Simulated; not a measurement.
**C₂H₃ (doublet): one geometry, many settings at distance C1–H3 = 1.006 Å**

What do other methods and options give for C₂H₃ (doublet) at this geometry, and how long do they take?

The runs use an electronic-structure code, Gaussian basis; the settings change from run to run.

23 further runs of the same task are left out: 1 for a mislabelled method, 18 that didn't finish, 4 set aside as unsound or not needed.

### 1 The geometry

The geometry derives from a PBE0/def2-TZVP stationary point (not a proven minimum). One bond is set to the value named and the two fragments are kept rigid.

5 atoms, charge 0, spin multiplicity 2.

Atoms are counted from 1 here; the program's logs count them from 0.

Bond lengths: C1–C2 1.428 Å, C1–H3 1.006 Å, C1–H4 1.099 Å, C1–H5 1.099 Å. Angles: C2–C1–H3 91.4°, C2–C1–H4 118.1°, C2–C1–H5 118.1°, H3–C1–H4 106.6°, H3–C1–H5 106.6°, H4–C1–H5 112.4°.

### 2 CASSCF(5,3)/6-31G

Input file in.yaml:

```yaml
crystal:
  periodic: [false, false, false]
  atoms:
    - {symbol: C, position_ang: [-0.007474, 0.000000, 0.594701]}
    - {symbol: C, position_ang: [-0.021144, 0.000000, -0.832970]}
    - {symbol: H, position_ang: [0.998417, -0.000003, 0.609510]}
    - {symbol: H, position_ang: [-0.328695, 0.912927, 1.114867]}
    - {symbol: H, position_ang: [-0.328701, -0.912924, 1.114867]}
basis:
  gaussian: {orbitals: 6-31G}
magnetization: {spin_polarized: false, initial_magnetization: 1}
correlation: {active_space: {window: {electrons: 5, orbitals: 3}}}
scf: {lower_state_search: off}
```

On the command line:

```bash
dft run in.yaml --threads 1 --pin off --events-out ev --progress --plain --max-ram 2393MiB
```

The log of the run:

```text
Functional definition: HF
  name "HF"
  cite "Fock, Z. Phys. 61, 126 (1930) doi:10.1007/BF01340294"
  parent pbe
  exchange = exact_x
  correlation = 0
these checks for a lower state are left out or cut short: stability, starts, cluster_reference, orbital_swaps, neighbouring_geometries, increment
350 factors; integrals over basis functions are off by at most 1.9e-4 eV
mean field evaluation 1: about -2101.8275 eV, gradient 1.5e1 eV
mean field evaluation 2: about -2101.8283 eV, gradient 1.5e1 eV
mean field evaluation 4: about -2102.8600 eV, gradient 1.7e0 eV
mean field evaluation 8: about -2102.8733 eV, gradient 4.6e-5 eV
mean field -2102.87327077 eV, -77.2791673222 hartree, gradient 1.2e-6 eV, S^2 0.750000; 0 other end points of the search recorded, 0 dependent functions left out
reference -2102.87327077 eV, -77.2791673222 hartree; 8, 7 occupied and 16, 17 virtual orbitals, 350 factors
state -2102.87327077 eV, -77.2791673222 hartree
Total energy: -2102.87327077 eV, -77.2791673222 hartree
Checks for a lower state left out: stability, starts, cluster_reference, orbital_swaps, neighbouring_geometries, increment
```

Wall time 0.09 s (1 thread of AMD EPYC 9R45, shared host).

From the report: 3 determinants; active occupations 2.00, 2.00, 1.00. With so small a space the active step adds no correlation: the energy is the mean field's.

### 3 MRCISD+Q(relaxed)(5,4)/6-31G

Changes to in.yaml since step 2:

```diff
@@ -11,3 +11,3 @@
 magnetization: {spin_polarized: false, initial_magnetization: 1}
-correlation: {active_space: {window: {electrons: 5, orbitals: 3}}}
-scf: {lower_state_search: off}
+correlation: {method: fic_mrcisd_q_relaxed, electrons: all, active_space: {window: {electrons: 5, orbitals: 4}}}
+accuracy: high
```

The command is unchanged.

The log of the run, shortened:

```text
Functional definition: HF
  name "HF"
  cite "Fock, Z. Phys. 61, 126 (1930) doi:10.1007/BF01340294"
  parent pbe
[...]
606 factors; integrals over basis functions are off by at most 3.1e-9 eV
[...]
mean field -2102.87338677 eV, -77.2791715852 hartree, gradient 1.3e-8 eV, S^2 0.750000; 6 other end points of the search recorded, 0 dependent functions left out
reference -2102.87338677 eV, -77.2791715852 hartree; 8, 7 occupied and 16, 17 virtual orbitals, 606 factors
state -2103.32840646 eV, -77.2958932502 hartree
contracted CI cycle   1: correlation 0.00000000 eV, 0.0000000000 hartree, residual 1.71e1 eV
contracted CI cycle   2: correlation -3.76544494 eV, -0.1383775493 hartree, residual 3.16e0 eV
contracted CI cycle   3: correlation -3.92995250 eV, -0.1444230904 hartree, residual 1.09e0 eV
contracted CI cycle   4: correlation -3.94941952 eV, -0.1451384904 hartree, residual 3.86e-1 eV
[...]
contracted CI cycle   6: correlation -3.95203825 eV, -0.1452347270 hartree, residual 4.43e-2 eV
contracted CI cycle   7: correlation -3.95207785 eV, -0.1452361823 hartree, residual 1.50e-2 eV
contracted CI cycle   8: correlation -3.95208229 eV, -0.1452363452 hartree, residual 5.90e-3 eV
contracted CI cycle   9: correlation -3.95208295 eV, -0.1452363697 hartree, residual 2.32e-3 eV
contracted CI cycle  10: correlation -3.95208307 eV, -0.1452363741 hartree, residual 9.12e-4 eV
contracted CI cycle  11: correlation -3.95208309 eV, -0.1452363747 hartree, residual 3.44e-4 eV
contracted CI cycle  12: correlation -3.95208309 eV, -0.1452363748 hartree, residual 1.31e-4 eV
contracted CI cycle  13: correlation -3.95208309 eV, -0.1452363748 hartree, residual 5.15e-5 eV
contracted CI cycle  14: correlation -3.95208309 eV, -0.1452363748 hartree, residual 2.18e-5 eV
state -2103.32840646 eV, -77.2958932502 hartree; corrected -2107.54240571 eV, -77.4507548662 hartree
Total energy: -2107.54240571 eV, -77.4507548662 hartree
```

Run time: 0.84 s. Hardware: 1 thread of AMD EPYC 9R45, shared host.

From the report: 12 determinants; active occupations 2.00, 1.95, 1.00, 0.05.

### 4 BCCD(T)/cc-pVDZ

Changes to in.yaml since step 3:

```diff
@@ -9,5 +9,7 @@
 basis:
-  gaussian: {orbitals: 6-31G}
+  gaussian: {orbitals: cc-pVDZ}
 magnetization: {spin_polarized: false, initial_magnetization: 1}
-correlation: {method: fic_mrcisd_q_relaxed, electrons: all, active_space: {window: {electrons: 5, orbitals: 4}}}
+hamiltonian: {xc: {name: B3LYP}}
+correlation: {method: bccd_t, electrons: outside_noble_gas}
 accuracy: high
+scf: {omitted_lower_state_checks: [cluster_reference]}
```

Same command.

The log of the run, shortened:

```text
Functional definition: B3LYP
  name "B3LYP"
  cite "Stephens, Devlin, Chabalowski & Frisch, J. Phys. Chem. 98, 11623 (1994) doi:10.1021/j100096a001"
  cite "Becke, Phys. Rev. A 38, 3098 (1988) doi:10.1103/PhysRevA.38.3098"
  cite "Lee, Yang & Parr, Phys. Rev. B 37, 785 (1988) doi:10.1103/PhysRevB.37.785"
  cite "Vosko, Wilk & Nusair, Can. J. Phys. 58, 1200 (1980) doi:10.1139/p80-159"
[...]
988 factors; integrals over basis functions are off by at most 2.9e-9 eV
[...]
mean field -2117.58011980 eV, -77.8196340554 hartree, gradient 9.4e-8 eV, S^2 0.750000; 2 other end points of the search recorded, 0 dependent functions left out
2 core orbitals not correlated: weight in the atoms' cores, before any rotation towards them, 1.000 or more for the frozen orbitals, at most 0.000 for the correlated occupied ones
reference -2103.64510456 eV, -77.3075316908 hartree; 6, 5 occupied and 35, 36 virtual orbitals, 988 factors
second order -6.38469697 eV of doubles, -0.25692408 eV of singles
cycle   1  -7.14944876 eV  change   -5.1e-1 eV  update   6.3e-2
[...]
cycle  33  -7.42747677 eV  change   2.4e-10 eV  update   1.0e-9
perturbative correction -0.20465493 eV, -0.0075209300 hartree
Total energy: -2111.27723626 eV, -77.5880073576 hartree
Checks for a lower state left out: cluster_reference
```

It took 3.2 s on 1 thread of AMD EPYC 9R45, shared host.

From the report: correlation -7.6321 eV; largest double amplitude 0.08.

### 5 CCSDT(Q)/B/6-31G

Input file in.yaml:

```yaml
crystal:
  periodic: [false, false, false]
  atoms:
    - {symbol: C, position_ang: [-0.007474, 0.000000, 0.594701]}
    - {symbol: C, position_ang: [-0.021144, 0.000000, -0.832970]}
    - {symbol: H, position_ang: [0.998417, -0.000003, 0.609510]}
    - {symbol: H, position_ang: [-0.328695, 0.912927, 1.114867]}
    - {symbol: H, position_ang: [-0.328701, -0.912924, 1.114867]}
basis:
  gaussian: {orbitals: 6-31G}
magnetization: {spin_polarized: true, initial_magnetization: 1}
hamiltonian: {xc: {name: PBE}}
correlation: {method: ccsdt_q_b, electrons: outside_noble_gas}
```

Same command.

The log of the run, shortened:

```text
Functional definition: PBE
  name "PBE"
  cite "Perdew, Burke & Ernzerhof, Phys. Rev. Lett. 77, 3865 (1996) doi:10.1103/PhysRevLett.77.3865"
  parent pbe
[...]
569 factors; integrals over basis functions are off by at most 1.3e-7 eV
[...]
mean field -2113.65042782 eV, -77.6752205387 hartree, gradient 5.2e-6 eV, S^2 0.752525; 8 other end points of the search recorded, 0 dependent functions left out
2 core orbitals not correlated: weight in the atoms' cores, before any rotation towards them, 1.000 or more for the frozen orbitals, at most 0.000 for the correlated occupied ones
reference -2102.56982008 eV, -77.2680157151 hartree; 6, 5 occupied and 16, 17 virtual orbitals, 569 factors
second order -3.92382810 eV of doubles, -0.23292886 eV of singles
cycle   1  -4.49313002 eV  change   -3.4e-1 eV  update   6.8e-2
[...]
cycle  19  -4.90679786 eV  change    3.3e-7 eV  update   7.2e-7
perturbative correction -0.00585422 eV, -0.0002151388 hartree
Total energy: -2107.48247217 eV, -77.4485523492 hartree
```

Wall time 3.8 s (1 thread of AMD EPYC 9R45, shared host).

From the report: ⟨S²⟩ of the determinant 0.753 (pure doublet: 0.75); correlation -4.9127 eV; T1 0.019; largest double amplitude 0.10. The orbitals are Kohn-Sham ones, so correlation energy and T1 don't compare with those on Hartree-Fock orbitals.

### 6 CCSD(T) on ROHF/cc-pVDZ

Changes to in.yaml since step 5:

```diff
@@ -9,5 +9,5 @@
 basis:
-  gaussian: {orbitals: 6-31G}
-magnetization: {spin_polarized: true, initial_magnetization: 1}
-hamiltonian: {xc: {name: PBE}}
-correlation: {method: ccsdt_q_b, electrons: outside_noble_gas}
+  gaussian: {orbitals: cc-pVDZ}
+magnetization: {spin_polarized: false, initial_magnetization: 1}
+correlation: {method: ccsd_t, electrons: outside_noble_gas}
+accuracy: high
```

Launched as before.

The log of the run, shortened:

```text
Functional definition: HF
  name "HF"
  cite "Fock, Z. Phys. 61, 126 (1930) doi:10.1007/BF01340294"
  parent pbe
[...]
988 factors; integrals over basis functions are off by at most 2.9e-9 eV
[...]
mean field -2103.91303367 eV, -77.3173779039 hartree, gradient 4.8e-8 eV, S^2 0.750000; 6 other end points of the search recorded, 0 dependent functions left out
[...]
determinant -2103.91303367 eV, -77.3173779039 hartree, with singles and doubles -2111.11031154 eV, -77.5818729870 hartree
determinant -2103.34213207 eV, -77.2963976570 hartree, with singles and doubles -2110.53145608 eV, -77.5606004413 hartree
2 core orbitals not correlated: weight in the atoms' cores, before any rotation towards them, 1.000 or more for the frozen orbitals, at most 0.000 for the correlated occupied ones
reference -2103.91303367 eV, -77.3173779039 hartree; 6, 5 occupied and 35, 36 virtual orbitals, 988 factors
second order -6.13121835 eV of doubles, -0.07466687 eV of singles
cycle   1  -7.19731327 eV  change   -3.5e-5 eV  update   5.6e-4
[...]
cycle  23  -7.19740304 eV  change   2.8e-10 eV  update  8.5e-10
perturbative correction -0.19542046 eV, -0.0071815696 hartree
Total energy: -2111.30585717 eV, -77.5890591566 hartree
```

Run time: 2.2 s. Hardware: 1 thread of AMD EPYC 9R45, shared host.

From the report: correlation -7.3928 eV; T1 0.017; largest double amplitude 0.08.

### 7 CASSCF(11,6)/cc-pVDZ

Changes to in.yaml since step 6:

```diff
@@ -11,3 +11,4 @@
 magnetization: {spin_polarized: false, initial_magnetization: 1}
-correlation: {method: ccsd_t, electrons: outside_noble_gas}
-accuracy: high
+correlation: {active_space: {window: {electrons: 11, orbitals: 6}, states: [{multiplicity: 2, weights: [1, 0.5, 1, 1]}], root: 3}}
+scf: {lower_state_search: off}
+output: {forces: true}
```

The command is unchanged.

The log of the run, shortened:

```text
Functional definition: HF
  name "HF"
  cite "Fock, Z. Phys. 61, 126 (1930) doi:10.1007/BF01340294"
  parent pbe
[...]
817 factors; integrals over basis functions are off by at most 2.1e-7 eV
[...]
mean field -2103.91303362 eV, -77.3173779019 hartree, gradient 2.3e-6 eV, S^2 0.750000; 0 other end points of the search recorded, 0 dependent functions left out
reference -2103.91303362 eV, -77.3173779019 hartree; 8, 7 occupied and 35, 36 virtual orbitals, 817 factors
state -2103.18746469 eV, -77.2907137359 hartree
state -2099.37554918 eV, -77.1506284244 hartree
state -2093.24613554 eV, -76.9253766278 hartree
state -2093.00078417 eV, -76.9163601315 hartree
[...]
Total energy: -2093.00078417 eV, -76.9163601315 hartree
Atom 0 at    -0.007474     0.000000     0.594701 Å, force     1.050716    -0.000004    -6.015712 eV/Å
Atom 1 at    -0.021144     0.000000    -0.832970 Å, force    -0.496467     0.000002    -3.372510 eV/Å
Atom 2 at     0.998417    -0.000003     0.609510 Å, force     4.161932    -0.000014     0.969658 eV/Å
Atom 3 at    -0.328695     0.912927     1.114867 Å, force    -2.358084     1.747080     4.209281 eV/Å
Atom 4 at    -0.328701    -0.912924     1.114867 Å, force    -2.358097    -1.747063     4.209283 eV/Å
Dipole moment:    -0.018311     0.000000     1.320201 e Å
Checks for a lower state left out: stability, starts, cluster_reference, orbital_swaps, neighbouring_geometries, increment
```

Wall time 0.39 s (1 thread of AMD EPYC 9R45, shared host).

From the report: 6 determinants; active occupations (of the averaged states) 2.00, 2.00, 1.86, 1.71, 1.71, 1.71.

### 8 CISD/6-31G*

Changes to in.yaml since step 7:

```diff
@@ -9,6 +9,5 @@
 basis:
-  gaussian: {orbitals: cc-pVDZ}
+  gaussian: {orbitals: "6-31G*"}
 magnetization: {spin_polarized: false, initial_magnetization: 1}
-correlation: {active_space: {window: {electrons: 11, orbitals: 6}, states: [{multiplicity: 2, weights: [1, 0.5, 1, 1]}], root: 3}}
+correlation: {active_space: {ras: {orbitals: [5, 1, 28], electrons: 11, max_holes: 2, max_particles: 2}, fixed_orbitals: true}}
 scf: {lower_state_search: off}
-output: {forces: true}
```

Same command.

The log of the run:

```text
Functional definition: HF
  name "HF"
  cite "Fock, Z. Phys. 61, 126 (1930) doi:10.1007/BF01340294"
  parent pbe
  exchange = exact_x
  correlation = 0
these checks for a lower state are left out or cut short: stability, starts, cluster_reference, orbital_swaps, neighbouring_geometries, increment
384 factors; integrals over basis functions are off by at most 6.7e-4 eV
mean field evaluation 1: about -2102.4645 eV, gradient 1.7e1 eV
mean field evaluation 2: about -2102.4658 eV, gradient 1.7e1 eV
mean field evaluation 4: about -2103.6377 eV, gradient 1.9e0 eV
mean field evaluation 8: about -2103.6559 eV, gradient 7.3e-5 eV
mean field -2103.65587367 eV, -77.3079274481 hartree, gradient 3.1e-6 eV, S^2 0.750000; 0 other end points of the search recorded, 0 dependent functions left out
reference -2103.65587367 eV, -77.3079274481 hartree; 8, 7 occupied and 28, 29 virtual orbitals, 384 factors
state -2109.90005725 eV, -77.5373969622 hartree
Total energy: -2109.90005725 eV, -77.5373969622 hartree
Checks for a lower state left out: stability, starts, cluster_reference, orbital_swaps, neighbouring_geometries, increment
```

It took 0.99 s on 1 thread of AMD EPYC 9R45, shared host.

From the report: 26,694 determinants.

### 9 HF/6-31G

Input file in.yaml:

```yaml
crystal:
  periodic: [false, false, false]
  atoms:
    - {symbol: C, position_ang: [-0.007474, 0.000000, 0.594701]}
    - {symbol: C, position_ang: [-0.021144, 0.000000, -0.832970]}
    - {symbol: H, position_ang: [0.998417, -0.000003, 0.609510]}
    - {symbol: H, position_ang: [-0.328695, 0.912927, 1.114867]}
    - {symbol: H, position_ang: [-0.328701, -0.912924, 1.114867]}
basis:
  gaussian: {orbitals: 6-31G}
magnetization: {spin_polarized: true, initial_magnetization: 1}
hamiltonian: {xc: hf}
accuracy: high
output: {orbitals: {seedname: orbitals}}
```

Same command.

The log of the run:

```text
Functional definition: HF
  name "HF"
  cite "Fock, Z. Phys. 61, 126 (1930) doi:10.1007/BF01340294"
  parent pbe
  exchange = exact_x
  correlation = 0
606 factors; integrals over basis functions are off by at most 3.1e-9 eV
mean field evaluation 1: about -2101.8508 eV, gradient 1.1e1 eV
mean field evaluation 2: about -2101.8517 eV, gradient 1.1e1 eV
mean field evaluation 4: about -2102.9037 eV, gradient 1.4e0 eV
mean field evaluation 8: about -2102.9279 eV, gradient 5.3e-2 eV
mean field evaluation 16: about -2102.9373 eV, gradient 5.8e-4 eV
mean field evaluation 32: about -2102.2860 eV, gradient 2.1e0 eV
mean field evaluation 64: about -2102.9246 eV, gradient 4.2e-2 eV
mean field evaluation 96: about -2102.4448 eV, gradient 4.0e-1 eV
mean field -2102.93680790 eV, -77.2815022687 hartree, gradient 9.7e-9 eV, S^2 0.842657; 5 other end points of the search recorded, 0 dependent functions left out
reference -2102.93680790 eV, -77.2815022687 hartree; 8, 7 occupied and 16, 17 virtual orbitals, 606 factors
Total energy: -2102.93680790 eV, -77.2815022687 hartree
```

Run time: 0.21 s. Hardware: 1 thread of AMD EPYC 9R45, shared host.

From the report: ⟨S²⟩ of the determinant 0.843 (pure doublet: 0.75).

### 10 BCCD(T) on UHF/cc-pVDZ

Changes to in.yaml since step 9:

```diff
@@ -9,6 +9,5 @@
 basis:
-  gaussian: {orbitals: 6-31G}
+  gaussian: {orbitals: cc-pVDZ}
 magnetization: {spin_polarized: true, initial_magnetization: 1}
-hamiltonian: {xc: hf}
-accuracy: high
-output: {orbitals: {seedname: orbitals}}
+correlation: {method: bccd_t, electrons: all, diis_vectors: 4}
+scf: {omitted_lower_state_checks: [cluster_reference]}
```

The command is unchanged.

The log of the run, shortened:

```text
Functional definition: HF
  name "HF"
  cite "Fock, Z. Phys. 61, 126 (1930) doi:10.1007/BF01340294"
  parent pbe
[...]
392 factors; integrals over basis functions are off by at most 1.0e-3 eV
[...]
mean field -2104.04338506 eV, -77.3221682290 hartree, gradient 2.5e-6 eV, S^2 0.850987; 10 other end points of the search recorded, 0 dependent functions left out
reference -2104.04338506 eV, -77.3221682290 hartree; 8, 7 occupied and 35, 36 virtual orbitals, 392 factors
second order -6.13963477 eV of doubles, -0.00000000 eV of singles
cycle   1  -6.82604998 eV  change   -6.9e-1 eV  update   6.6e-2
[...]
cycle  19  -7.17394388 eV  change    6.6e-6 eV  update   1.3e-5
perturbative correction -0.20688746 eV, -0.0076029739 hartree
Total energy: -2111.42421640 eV, -77.5934087780 hartree
Checks for a lower state left out: cluster_reference
```

Wall time 1.5 s (1 thread of AMD EPYC 9R45, shared host).

From the report: ⟨S²⟩ of the determinant 0.851 (pure doublet: 0.75); correlation -7.3808 eV; largest double amplitude 0.08.

### 11 All runs side by side

Where basis and cores are those of an earlier UCCSDT(Q)/cc-pVDZ run (-2111.3398 eV), and the state is the same kind, the miss against it is given.

| level | correlated | functions | energy (eV) | from UCCSDT(Q) (meV) | time |
| --- | --- | --- | --- | --- | --- |
| CASSCF(5,3)/6-31G |  | 24 | -2102.8733 |  | 0.09 s |
| MRCISD+Q(relaxed)(5,4)/6-31G | all | 24 | -2107.5424 |  | 0.84 s |
| BCCD(T)/cc-pVDZ (on B3LYP orbitals) | outside noble gas | 43 | -2111.2772 | 62.5 | 3.2 s |
| CCSDT(Q)/B/6-31G (on PBE orbitals) | outside noble gas | 24 | -2107.4825 |  | 3.8 s |
| CCSD(T) on ROHF/cc-pVDZ | outside noble gas | 43 | -2111.3059 | 33.9 | 2.2 s |
| CASSCF(11,6)/cc-pVDZ (excited root 3 of an average) |  | 43 | -2093.0008 |  | 0.39 s |
| CISD/6-31G* | outside noble gas | 36 | -2109.9001 |  | 0.99 s |
| HF/6-31G |  | 24 | -2102.9368 |  | 0.21 s |
| BCCD(T) on UHF/cc-pVDZ | all | 43 | -2111.4242 |  | 1.5 s |

### 12 Results

```
quantity                                      value
    runs                                          9
quickest                  CASSCF(5,3)/6-31G, 0.09 s
 slowest  CCSDT(Q)/B/6-31G (on PBE orbitals), 3.8 s
```

**Reading.** Total energies in different bases, with other cores or another treatment of relativity can't be set against each other. CCSDT(Q)/B/6-31G (on PBE orbitals) took 43 times as long as CASSCF(5,3)/6-31G; the jobs differ in more than the method. Among the correlated runs with a miss given, it spans +34 to +63 meV. Cores frozen from Kohn-Sham orbitals shift the total energy.
